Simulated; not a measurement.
# BO (doublet): one geometry, many settings at distance B1–O2 = 1.968 Å

Aim: run BO (doublet) at one geometry under a spread of methods and options, and see what each costs and gives.

Method: the settings change from run to run; program: unnamed code, Gaussian basis.

22 further runs of the same task are left out: 4 for a known fault of the program, 15 that didn't finish, 3 set aside as unsound or not needed.

### Step 1. What is computed

The geometry derives from a PBE0/def2-TZVP stationary point (not a proven minimum). One bond is set to the value named and the two fragments are kept rigid.

2 atoms, charge 0, spin multiplicity 2.

Atoms are counted from 1 here; the program's logs count them from 0.

No contacts short enough for the rule that draws bonds.

### Step 2. CISDT/6-31G

in.yaml reads:

```yaml
crystal:
  periodic: [false, false, false]
  atoms:
    - {symbol: B, position_ang: [0.000000, 0.000000, 0.000000]}
    - {symbol: O, position_ang: [0.000000, 0.000000, 1.968000]}
basis:
  gaussian: {orbitals: 6-31G}
magnetization: {spin_polarized: false, initial_magnetization: 1}
correlation: {active_space: {ras: {orbitals: [4, 1, 11], electrons: 9, max_holes: 3, max_particles: 3}, fixed_orbitals: true}}
output: {forces: true}
```

Started as:

```sh
> dft run in.yaml --threads 1 --pin off --events-out ev --progress --plain --max-ram 2393MiB
```

Standard output:

```text
Functional definition: HF
  name "HF"
  cite "Fock, Z. Phys. 61, 126 (1930) doi:10.1007/BF01340294"
  parent pbe
  exchange = exact_x
  correlation = 0
201 factors; integrals over basis functions are off by at most 1.8e-4 eV
mean field evaluation 1: about -2693.2619 eV, gradient 4.2e1 eV
mean field evaluation 2: about -2693.2629 eV, gradient 4.2e1 eV
mean field evaluation 4: about -2700.5658 eV, gradient 1.5e1 eV
mean field evaluation 8: about -2701.4607 eV, gradient 2.1e-1 eV
mean field evaluation 16: about -2701.5579 eV, gradient 9.5e-1 eV
mean field evaluation 32: about -2702.7182 eV, gradient 4.7e-1 eV
mean field evaluation 64: about -2697.7616 eV, gradient 3.3e-1 eV
mean field evaluation 96: about -2701.2788 eV, gradient 4.4e0 eV
mean field evaluation 128: about -2702.7129 eV, gradient 1.5e0 eV
mean field evaluation 160: about -2701.4637 eV, gradient 1.9e-1 eV
mean field evaluation 192: about -2698.8137 eV, gradient 6.8e0 eV
mean field evaluation 224: about -2701.4621 eV, gradient 3.0e-3 eV
mean field -2702.72316263 eV, -99.3232442552 hartree, gradient 2.0e-6 eV, S^2 0.750000; 18 other end points of the search recorded, 0 dependent functions left out
reference -2702.72316263 eV, -99.3232442552 hartree; 7, 6 occupied and 11, 12 virtual orbitals, 201 factors
state -2707.13981943 eV, -99.4855533989 hartree
the calculation of the forces begins
Total energy: -2707.13981943 eV, -99.4855533989 hartree
Atom 0 at     0.000000     0.000000     0.000000 Å, force    -0.000000     0.000000     3.694198 eV/Å
Atom 1 at     0.000000     0.000000     1.968000 Å, force     0.000000    -0.000000    -3.694198 eV/Å
Dipole moment:    -0.000000    -0.000000    -0.445964 e Å
```

Run time: 1.9 s. Hardware: 1 thread of Arm Neoverse V1, shared host.

From the report: 19,270 determinants.

### Step 3. CASCI(3,9)/6-31G

in.yaml reads:

```yaml
crystal:
  periodic: [false, false, false]
  atoms:
    - {symbol: B, position_ang: [0.000000, 0.000000, 0.000000]}
    - {symbol: O, position_ang: [0.000000, 0.000000, 1.968000]}
basis:
  gaussian: {orbitals: 6-31G}
magnetization: {spin_polarized: false, initial_magnetization: 1}
correlation: {active_space: {window: {electrons: 3, orbitals: 9}, fixed_orbitals: true}}
```

The command is unchanged.

Standard output:

```text
Functional definition: HF
  name "HF"
  cite "Fock, Z. Phys. 61, 126 (1930) doi:10.1007/BF01340294"
  parent pbe
  exchange = exact_x
  correlation = 0
201 factors; integrals over basis functions are off by at most 1.8e-4 eV
mean field evaluation 1: about -2693.2619 eV, gradient 4.2e1 eV
mean field evaluation 2: about -2693.2629 eV, gradient 4.2e1 eV
mean field evaluation 4: about -2700.5658 eV, gradient 1.5e1 eV
mean field evaluation 8: about -2701.4607 eV, gradient 2.1e-1 eV
mean field evaluation 16: about -2701.5579 eV, gradient 9.5e-1 eV
mean field evaluation 32: about -2702.7182 eV, gradient 4.7e-1 eV
mean field evaluation 64: about -2697.7616 eV, gradient 3.3e-1 eV
mean field evaluation 96: about -2701.2788 eV, gradient 4.4e0 eV
mean field evaluation 128: about -2702.7129 eV, gradient 1.5e0 eV
mean field evaluation 160: about -2701.4637 eV, gradient 1.9e-1 eV
mean field evaluation 192: about -2698.8137 eV, gradient 6.8e0 eV
mean field evaluation 224: about -2701.4621 eV, gradient 3.0e-3 eV
mean field -2702.72316263 eV, -99.3232442552 hartree, gradient 2.0e-6 eV, S^2 0.750000; 18 other end points of the search recorded, 0 dependent functions left out
reference -2702.72316263 eV, -99.3232442552 hartree; 7, 6 occupied and 11, 12 virtual orbitals, 201 factors
state -2703.41953281 eV, -99.3488353874 hartree
Total energy: -2703.41953281 eV, -99.3488353874 hartree
```

It took 0.33 s on 1 thread of Arm Neoverse V1, shared host.

From the report: 90 determinants; active occupations 1.93, 1.00, 0.06, 0.01, 0.00, 0.00, 0.00, 0.00, 0.00.

### Step 4. CASCI(3,3)/6-31G

in.yaml, as its differences from that of step 3:

```diff
@@ -8,2 +8,4 @@
 magnetization: {spin_polarized: false, initial_magnetization: 1}
-correlation: {active_space: {window: {electrons: 3, orbitals: 9}, fixed_orbitals: true}}
+correlation: {active_space: {window: {electrons: 3, orbitals: 3}, fixed_orbitals: true}}
+scf: {lower_state_search: full}
+output: {forces: true}
```

Launched as before.

Standard output:

```text
Functional definition: HF
  name "HF"
  cite "Fock, Z. Phys. 61, 126 (1930) doi:10.1007/BF01340294"
  parent pbe
  exchange = exact_x
  correlation = 0
201 factors; integrals over basis functions are off by at most 1.8e-4 eV
mean field evaluation 1: about -2693.2619 eV, gradient 4.2e1 eV
mean field evaluation 2: about -2693.2629 eV, gradient 4.2e1 eV
mean field evaluation 4: about -2700.5658 eV, gradient 1.5e1 eV
mean field evaluation 8: about -2701.4607 eV, gradient 2.1e-1 eV
mean field evaluation 16: about -2701.5579 eV, gradient 9.5e-1 eV
mean field evaluation 32: about -2702.7182 eV, gradient 4.7e-1 eV
mean field evaluation 64: about -2697.7616 eV, gradient 3.3e-1 eV
mean field evaluation 96: about -2701.2788 eV, gradient 4.4e0 eV
mean field evaluation 128: about -2702.7129 eV, gradient 1.5e0 eV
mean field evaluation 160: about -2701.4637 eV, gradient 1.9e-1 eV
mean field evaluation 192: about -2698.8137 eV, gradient 6.8e0 eV
mean field evaluation 224: about -2701.4621 eV, gradient 3.0e-3 eV
mean field evaluation 256: about -2701.9498 eV, gradient 1.0e1 eV
mean field evaluation 288: about -2702.7229 eV, gradient 3.1e-1 eV
mean field -2702.72316263 eV, -99.3232442552 hartree, gradient 2.0e-6 eV, S^2 0.750000; 23 other end points of the search recorded, 0 dependent functions left out
reference -2702.72316263 eV, -99.3232442552 hartree; 7, 6 occupied and 11, 12 virtual orbitals, 201 factors
state -2702.77130792 eV, -99.3250135618 hartree
the calculation of the forces begins
Total energy: -2702.77130792 eV, -99.3250135618 hartree
Atom 0 at     0.000000     0.000000     0.000000 Å, force     0.000000     0.000000     4.765013 eV/Å
Atom 1 at     0.000000     0.000000     1.968000 Å, force     0.000000     0.000000    -4.765013 eV/Å
Dipole moment:    -0.000000    -0.000000    -0.625290 e Å
```

Run time: 0.39 s. Hardware: 1 thread of Arm Neoverse V1, shared host.

From the report: 2 determinants; active occupations 1.99, 1.00, 0.01.

### Step 5. CASCI(1,2)/6-31G

in.yaml reads:

```yaml
crystal:
  periodic: [false, false, false]
  atoms:
    - {symbol: B, position_ang: [0.000000, 0.000000, 0.000000]}
    - {symbol: O, position_ang: [0.000000, 0.000000, 1.968000]}
basis:
  gaussian: {orbitals: 6-31G}
magnetization: {spin_polarized: false, initial_magnetization: 1}
correlation: {active_space: {window: {electrons: 1, orbitals: 2}, fixed_orbitals: true}}
```

Launched as before.

Standard output:

```text
Functional definition: HF
  name "HF"
  cite "Fock, Z. Phys. 61, 126 (1930) doi:10.1007/BF01340294"
  parent pbe
  exchange = exact_x
  correlation = 0
201 factors; integrals over basis functions are off by at most 1.8e-4 eV
mean field evaluation 1: about -2693.2619 eV, gradient 4.2e1 eV
mean field evaluation 2: about -2693.2629 eV, gradient 4.2e1 eV
mean field evaluation 4: about -2700.5658 eV, gradient 1.5e1 eV
mean field evaluation 8: about -2701.4607 eV, gradient 2.1e-1 eV
mean field evaluation 16: about -2701.5579 eV, gradient 9.5e-1 eV
mean field evaluation 32: about -2702.7182 eV, gradient 4.7e-1 eV
mean field evaluation 64: about -2697.7616 eV, gradient 3.3e-1 eV
mean field evaluation 96: about -2701.2788 eV, gradient 4.4e0 eV
mean field evaluation 128: about -2702.7129 eV, gradient 1.5e0 eV
mean field evaluation 160: about -2701.4637 eV, gradient 1.9e-1 eV
mean field evaluation 192: about -2698.8137 eV, gradient 6.8e0 eV
mean field evaluation 224: about -2701.4621 eV, gradient 3.0e-3 eV
mean field -2702.72316263 eV, -99.3232442552 hartree, gradient 2.0e-6 eV, S^2 0.750000; 18 other end points of the search recorded, 0 dependent functions left out
reference -2702.72316263 eV, -99.3232442552 hartree; 7, 6 occupied and 11, 12 virtual orbitals, 201 factors
state -2702.72316263 eV, -99.3232442552 hartree
Total energy: -2702.72316263 eV, -99.3232442552 hartree
```

It took 0.33 s on 1 thread of Arm Neoverse V1, shared host.

From the report: 1 determinant; active occupations 1.00, 0.00. With so small a space the active step adds no correlation: the energy is the mean field's.

### Step 6. NEVPT2(1,2)/STO-3G

in.yaml reads:

```yaml
crystal:
  periodic: [false, false, false]
  atoms:
    - {symbol: B, position_ang: [0.000000, 0.000000, 0.000000]}
    - {symbol: O, position_ang: [0.000000, 0.000000, 1.968000]}
basis:
  gaussian: {orbitals: STO-3G}
magnetization: {spin_polarized: false, initial_magnetization: 1}
hamiltonian: {pseudopotentials: {relativity: none}}
correlation: {method: sc_nevpt2, electrons: valence, active_space: {window: {electrons: 1, orbitals: 2}}}
accuracy: high
```

Launched as before.

Standard output:

```text
Functional definition: HF
  name "HF"
  cite "Fock, Z. Phys. 61, 126 (1930) doi:10.1007/BF01340294"
  parent pbe
  exchange = exact_x
  correlation = 0
149 factors; integrals over basis functions are off by at most 3.9e-8 eV
mean field evaluation 1: about -2654.5339 eV, gradient 2.9e1 eV
mean field evaluation 2: about -2654.5618 eV, gradient 2.9e1 eV
mean field evaluation 4: about -2661.6729 eV, gradient 1.7e1 eV
mean field evaluation 8: about -2663.2820 eV, gradient 1.6e0 eV
mean field evaluation 16: about -2663.3136 eV, gradient 6.4e-9 eV
mean field evaluation 32: about -2665.4560 eV, gradient 1.9e-7 eV
mean field evaluation 64: about -2659.1612 eV, gradient 1.2e-8 eV
mean field evaluation 96: about -2665.4560 eV, gradient 5.0e-3 eV
mean field evaluation 128: about -2665.4739 eV, gradient 1.6e0 eV
mean field evaluation 160: about -2665.2543 eV, gradient 4.6e0 eV
mean field -2665.45601377 eV, -97.9537017950 hartree, gradient 1.8e-8 eV, S^2 0.750000; 11 other end points of the search recorded, 0 dependent functions left out
reference -2665.45601377 eV, -97.9537017950 hartree; 7, 6 occupied and 3, 4 virtual orbitals, 149 factors
state -2665.45601377 eV, -97.9537017950 hartree
state -2665.45601377 eV, -97.9537017950 hartree; corrected -2667.11762353 eV, -98.0147648276 hartree
state -2663.31355298 eV, -97.8749678132 hartree
state -2663.31355298 eV, -97.8749678132 hartree; corrected -2664.76259671 eV, -97.9282191883 hartree
state -2665.45601377 eV, -97.9537017950 hartree; corrected -2667.11762353 eV, -98.0147648276 hartree
WARN: 1 active orbitals are nearly empty or full. The corrections depend on them more than the energy does, and are more stable in an active space without them
Total energy: -2667.11762353 eV, -98.0147648276 hartree
```

Run time: 0.36 s. Hardware: 1 thread of Arm Neoverse V1, shared host.

From the report: 1 determinant; active occupations 1.00, 0.00. The report marks this result as in doubt.

### Step 7. NEVPT2(3,5)/def2-SVPD

in.yaml reads:

```yaml
crystal:
  periodic: [false, false, false]
  atoms:
    - {symbol: B, position_ang: [0.000000, 0.000000, 0.000000]}
    - {symbol: O, position_ang: [0.000000, 0.000000, 1.968000]}
basis:
  gaussian: {orbitals: def2-SVPD}
magnetization: {spin_polarized: false, initial_magnetization: 1}
correlation: {method: sc_nevpt2, electrons: valence, active_space: {window: {electrons: 3, orbitals: 5}}}
```

Launched as before.

Standard output:

```text
Functional definition: HF
  name "HF"
  cite "Fock, Z. Phys. 61, 126 (1930) doi:10.1007/BF01340294"
  parent pbe
  exchange = exact_x
  correlation = 0
420 factors; integrals over basis functions are off by at most 3.5e-4 eV
mean field evaluation 1: about -2691.2845 eV, gradient 4.4e1 eV
mean field evaluation 2: about -2691.2864 eV, gradient 4.4e1 eV
mean field evaluation 4: about -2698.6350 eV, gradient 1.4e1 eV
mean field evaluation 8: about -2699.5692 eV, gradient 3.9e-1 eV
mean field evaluation 16: about -2699.5752 eV, gradient 2.7e-6 eV
mean field evaluation 32: about -2700.6279 eV, gradient 5.0e0 eV
mean field evaluation 64: about -2695.4432 eV, gradient 5.0e0 eV
mean field evaluation 96: about -2700.8521 eV, gradient 1.8e-3 eV
mean field evaluation 128: about -2700.3018 eV, gradient 9.6e0 eV
mean field evaluation 160: about -2691.0365 eV, gradient 1.5e1 eV
mean field evaluation 192: about -2699.5752 eV, gradient 1.2e-4 eV
mean field -2700.85207542 eV, -99.2544830686 hartree, gradient 1.3e-6 eV, S^2 0.750000; 16 other end points of the search recorded, 0 dependent functions left out
reference -2700.85207542 eV, -99.2544830686 hartree; 7, 6 occupied and 36, 37 virtual orbitals, 420 factors
state -2702.15502330 eV, -99.3023655199 hartree
state -2702.15502330 eV, -99.3023655199 hartree; corrected -2707.18034643 eV, -99.4870427386 hartree
Total energy: -2707.18034643 eV, -99.4870427386 hartree
```

Wall time 2.1 s (1 thread of Arm Neoverse V1, shared host).

From the report: 14 determinants; active occupations 1.85, 1.00, 0.07, 0.07, 0.02.

[end of part 1 of 2]
